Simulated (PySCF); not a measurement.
# C₄H₇F: fields and orbitals, part 2 of 3

Aim: take C₄H₇F and see where an electron leaves and enters, localise its valence orbitals and analyse its density (charges, bond critical points, surface potential).

PySCF 2.14.0; Gaussian basis, gas phase. Earlier steps stand in the parts before.

**4. Localised orbitals (BLYP/6-311g**)**

Input file input.py:

```python
import numpy as np
from pyscf import gto, scf, dft, lo
from pyscf.data.elements import chemcore

def solve(mol, dm0=None, hcore=None):
    mf = (dft.UKS if mol.spin else dft.RKS)(mol, xc='blyp')
    mf.grids.level = 3
    mf = mf.density_fit(auxbasis='def2-universal-jkfit')
    mf.conv_tol, mf.max_cycle = 1e-8, 80
    if hcore is not None:
        mf.get_hcore = lambda *args: hcore
    mf.kernel(dm0)
    if not mf.converged:
        mf = mf.newton().run(mf.mo_coeff, mf.mo_occ, max_cycle=30)
    assert mf.converged, 'SCF not converged'
    return mf

mol = gto.M(atom='''
C      2.38109     0.12815    -0.00019
C      0.90089     0.29829     0.00112
C      0.03292    -0.69873    -0.00016
C     -1.45434    -0.54037     0.00065
F     -1.83884     0.77712    -0.00061
H      2.65510    -0.92389    -0.00165
H      2.81211     0.60734    -0.87978
H      2.81330     0.60508     0.87749
H      0.54303     1.31904     0.00307
H      0.35846    -1.73019    -0.00215
H     -1.89732    -0.99886     0.89402
H     -1.89853    -0.99657    -0.89402
''', basis='6-311g**', charge=0, spin=0, verbose=4)
mf = solve(mol)
occ_all = mf.mo_coeff[:, mf.mo_occ > 0]
occ = occ_all[:, chemcore(mol):]
loc = lo.ibo.ibo(mol, occ, iaos=lo.iao.iao(mol, occ_all))
fock, s = mf.get_fock(), mf.get_ovlp()
ortho = lo.orth_ao(mol, 'meta_lowdin')
ortho = lo.vec_lowdin(lo.iao.iao(mol, occ_all), s)
labels = lo.iao.reference_mol(mol).ao_labels(fmt=None)
vir = lo.vvo.livvo(mol, occ_all, mf.mo_coeff[:, mf.mo_occ == 0])
both = np.hstack([loc, vir])
p = (ortho.T @ s @ both) ** 2
pop = np.array([p[[l[0] == a for l in labels]].sum(0) for a in range(mol.natm)])
spd = np.array([[p[[l[0] == a and l[2][-1] == k for l in labels]].sum(0) for k in 'spd'] for a in range(mol.natm)])
eps = np.einsum('pi,pq,qi->i', both, fock, both)
for i in np.argsort(eps):
    top = np.argsort(-pop[:, i])[:3]
    print('%3d %s %9.4f Eh ' % (i + 1, 'occ' if i < loc.shape[1] else 'vir', eps[i]), '  '.join('%s%d %.3f' % (mol.atom_symbol(a), a + 1, pop[a, i]) for a in top))
np.savez('result.npz', c=both, nocc=loc.shape[1], pop=pop, spd=spd, eps=eps, e=mf.e_tot)
```

Command:

```console
> OMP_NUM_THREADS=1 python input.py
```

What it wrote:

```text
[ENV] PYSCF_TMPDIR <dir>
[ENV] PYSCF_MAX_MEMORY 1375
[INPUT] verbose = 4
[INPUT] num. atoms = 12
[INPUT] num. electrons = 40
[INPUT] charge = 0
[INPUT] spin (= nelec alpha-beta = 2S) = 0
[INPUT] symmetry False subgroup None
[INPUT] Mole.unit = angstrom
[INPUT] Symbol           X                Y                Z      unit          X                Y                Z       unit  Magmom
[INPUT]  1 C      2.381090000000   0.128150000000  -0.000190000000 AA    4.499607977941   0.242168402863  -0.000359047964 Bohr   0.0
[INPUT]  2 C      0.900890000000   0.298290000000   0.001120000000 AA    1.702435368359   0.563686405697   0.002116493260 Bohr   0.0
[INPUT]  3 C      0.032920000000  -0.698730000000  -0.000160000000 AA    0.062209784021  -1.320408335017  -0.000302356180 Bohr   0.0
[INPUT]  4 C     -1.454340000000  -0.540370000000   0.000650000000 AA   -2.748304292000  -1.021151305931   0.001228321981 Bohr   0.0
[INPUT]  5 F     -1.838840000000   0.777120000000  -0.000610000000 AA   -3.474903986895   1.468543965922  -0.001152732936 Bohr   0.0
[INPUT]  6 H      2.655100000000  -0.923890000000  -0.001650000000 AA    5.017411833333  -1.745899069224  -0.003118048106 Bohr   0.0
[INPUT]  7 H      2.812110000000   0.607340000000  -0.879780000000 AA    5.314117732151   1.147706264493  -1.662543249870 Bohr   0.0
[INPUT]  8 H      2.813300000000   0.605080000000   0.877490000000 AA    5.316366506239   1.143435483452   1.658215777045 Bohr   0.0
[INPUT]  9 H      0.543030000000   1.319040000000   0.003070000000 AA    1.026177977423   2.492624347346   0.005801459202 Bohr   0.0
[INPUT] 10 H      0.358460000000  -1.730190000000  -0.002150000000 AA    0.677391226612  -3.269585243461  -0.004062911168 Bohr   0.0
[INPUT] 11 H     -1.897320000000  -0.998860000000   0.894020000000 AA   -3.585415170660  -1.887571836783   1.689452949884 Bohr   0.0
[INPUT] 12 H     -1.898530000000  -0.996570000000  -0.894020000000 AA   -3.587701739271  -1.883244363958  -1.689452949884 Bohr   0.0

nuclear repulsion = 169.746292327503
number of shells = 68
number of NR pGTOs = 211
number of NR cGTOs = 132
basis = 6-311g**
ecp = {}

******** <class 'pyscf.df.df_jk.DFRKS'> ********
method = DFRKS
initial guess = minao
damping factor = 0
level_shift factor = 0
DIIS = <class 'pyscf.scf.diis.CDIIS'>
diis_start_cycle = 1
diis_space = 8
diis_damp = 0
SCF conv_tol = 1e-08
SCF conv_tol_grad = None
SCF max_cycles = 80
direct_scf = False
XC library pyscf.dft.libxc version 7.0.0
    S. Lehtola, C. Steigemann, M. J.T. Oliveira, and M. A.L. Marques.,  SoftwareX 7, 1–5 (2018)
XC functionals = blyp
    A. D. Becke.,  Phys. Rev. A 38, 3098 (1988)
    C. Lee, W. Yang, and R. G. Parr.,  Phys. Rev. B 37, 785 (1988)
    B. Miehlich, A. Savin, H. Stoll, and H. Preuss.,  Chem. Phys. Lett. 157, 200 (1989)
radial grids:
    Treutler-Ahlrichs [JCP 102, 346 (1995); DOI:10.1063/1.469408] (M4) radial grids

becke partition: Becke, JCP 88, 2547 (1988); DOI:10.1063/1.454033
pruning grids: <function nwchem_prune at 0xf8fb46f93600>
grids dens level: 3
symmetrized grids: False
atomic radii adjust function: <function treutler_atomic_radii_adjust at 0xf8fb46fd0540>
small_rho_cutoff = 0
Set gradient conv threshold to 0.0001
Initial guess from minao.
tot grids = 139392
init E= -256.690278827408
  HOMO = -0.292648372825742  LUMO = -0.0813113741263045  gap/eV = 5.75077
cycle= 1 E= -256.330770084255  delta_E= 0.36  |g|= 0.678  |ddm|= 2.63
  HOMO = -0.133487997595768  LUMO = 0.0423486891658497  gap/eV = 4.78476
cycle= 2 E= -256.172001415773  delta_E= 0.159  |g|= 1.14  |ddm|= 1.61
  HOMO = -0.205228298299485  LUMO = 3.04415649345913e-05  gap/eV = 5.58537
cycle= 3 E= -256.420694328189  delta_E= -0.249  |g|= 0.181  |ddm|= 1.11
  HOMO = -0.217688917676647  LUMO = -0.0114774275312257  gap/eV = 5.61130
cycle= 4 E= -256.426795335951  delta_E= -0.0061  |g|= 0.0778  |ddm|= 0.175
  HOMO = -0.215366517509061  LUMO = -0.0095173256326504  gap/eV = 5.60144
cycle= 5 E= -256.428130238341  delta_E= -0.00133  |g|= 0.0301  |ddm|= 0.0669
  HOMO = -0.213798680482856  LUMO = -0.00791723808806211  gap/eV = 5.60232
cycle= 6 E= -256.42833074064  delta_E= -0.000201  |g|= 0.00618  |ddm|= 0.0243
  HOMO = -0.214168551763631  LUMO = -0.00832971884613443  gap/eV = 5.60116
cycle= 7 E= -256.428339865847  delta_E= -9.13e-06  |g|= 0.00107  |ddm|= 0.00584
  HOMO = -0.2141512202782  LUMO = -0.0083101745223324  gap/eV = 5.60122
cycle= 8 E= -256.428340100218  delta_E= -2.34e-07  |g|= 0.000229  |ddm|= 0.00101
  HOMO = -0.214160490312896  LUMO = -0.00832080166543037  gap/eV = 5.60118
cycle= 9 E= -256.428340112233  delta_E= -1.2e-08  |g|= 3.22e-05  |ddm|= 0.00019
  HOMO = -0.214160871242413  LUMO = -0.00832056553013416  gap/eV = 5.60120
cycle= 10 E= -256.428340112504  delta_E= -2.71e-10  |g|= 7.27e-06  |ddm|= 4.8e-05
  HOMO = -0.214161748328735  LUMO = -0.00832156403853546  gap/eV = 5.60120
Extra cycle  E= -256.428340112484  delta_E= 1.98e-11  |g|= 1.21e-05  |ddm|= 1.74e-05
converged SCF energy = -256.428340112484
 Iterative localization: IB/P4/2x2, 9 iter; Final gradient 9.64e-10
 Iterative localization: IB/P4/2x2, 8 iter; Final gradient 3.96e-09
  1 occ   -0.7701 Eh  F5 0.998  C4 0.001  C3 0.000
  6 occ   -0.7530 Eh  F5 0.694  C4 0.303  H10 0.002
  5 occ   -0.5588 Eh  C3 0.500  C2 0.493  C4 0.002
  7 occ   -0.5016 Eh  C4 0.506  C3 0.489  C2 0.002
 12 occ   -0.4786 Eh  C1 0.497  C2 0.496  C3 0.003
  8 occ   -0.4511 Eh  C4 0.573  H11 0.418  C3 0.006
  3 occ   -0.4507 Eh  C4 0.573  H12 0.418  C3 0.006
  9 occ   -0.4418 Eh  C3 0.564  H10 0.422  C4 0.007
  4 occ   -0.4283 Eh  C2 0.572  H9 0.416  H10 0.004
 10 occ   -0.4212 Eh  C1 0.570  H8 0.419  C2 0.007
  2 occ   -0.4205 Eh  C1 0.570  H7 0.419  C2 0.007
 11 occ   -0.4204 Eh  C1 0.569  H6 0.426  H9 0.002
 14 occ   -0.3277 Eh  F5 0.980  C4 0.008  C3 0.007
 13 occ   -0.3241 Eh  F5 0.984  C4 0.006  H12 0.004
 15 occ   -0.2366 Eh  C3 0.505  C2 0.476  H7 0.004
 18 vir    0.0442 Eh  C2 0.495  C3 0.467  C1 0.016
 26 vir    0.1801 Eh  C4 0.688  F5 0.304  C3 0.007
 21 vir    0.2749 Eh  H12 0.567  C4 0.416  F5 0.011
 27 vir    0.2754 Eh  H11 0.567  C4 0.416  F5 0.011
 17 vir    0.2948 Eh  H7 0.572  C1 0.422  C3 0.004
 25 vir    0.2967 Eh  H8 0.572  C1 0.422  C3 0.004
 22 vir    0.3046 Eh  H6 0.568  C1 0.427  C2 0.003
 19 vir    0.3238 Eh  H10 0.564  C3 0.425  C2 0.005
 23 vir    0.3360 Eh  H9 0.569  C2 0.418  C3 0.004
 16 vir    0.3485 Eh  C3 0.499  C4 0.483  F5 0.012
 20 vir    0.3610 Eh  C2 0.498  C1 0.497  C3 0.002
 24 vir    0.5937 Eh  C2 0.501  C3 0.494  C1 0.002
```

Wall time 21 s (1 thread of Arm Neoverse V1, shared host); peak memory 0.5 GiB.

**5. Analysis of result.npz**

Intrinsic bond orbitals (IBO), occupied:

- lone pair on F5 (sp0.4-type) (F5 100 %; −20.9 eV)
- σ bond F5–C4 (F5 69 %, C4 30 %; −20.5 eV)
- σ bond C3–C2 (C3 50 %, C2 49 %; −15.2 eV)
- σ bond C4–C3 (C4 51 %, C3 49 %; −13.7 eV)
- σ bond C1–C2 (C1 50 %, C2 50 %; −13.0 eV)
- σ bond C4–H11 (C4 57 %, H11 42 %; −12.3 eV)
- σ bond C4–H12 (C4 57 %, H12 42 %; −12.3 eV)
- σ bond C3–H10 (C3 56 %, H10 42 %; −12.0 eV)
- σ bond C2–H9 (C2 57 %, H9 42 %; −11.7 eV)
- σ bond C1–H8 (C1 57 %, H8 42 %; −11.5 eV)
- σ bond C1–H7 (C1 57 %, H7 42 %; −11.4 eV)
- σ bond C1–H6 (C1 57 %, H6 43 %; −11.4 eV)
- lone pair on F5 (p-type) (F5 98 %; −8.9 eV)
- lone pair on F5 (p-type) (F5 98 %; −8.8 eV)
- π bond C3–C2 (C3 50 %, C2 48 %; −6.4 eV)

[end of part 2 of 3]
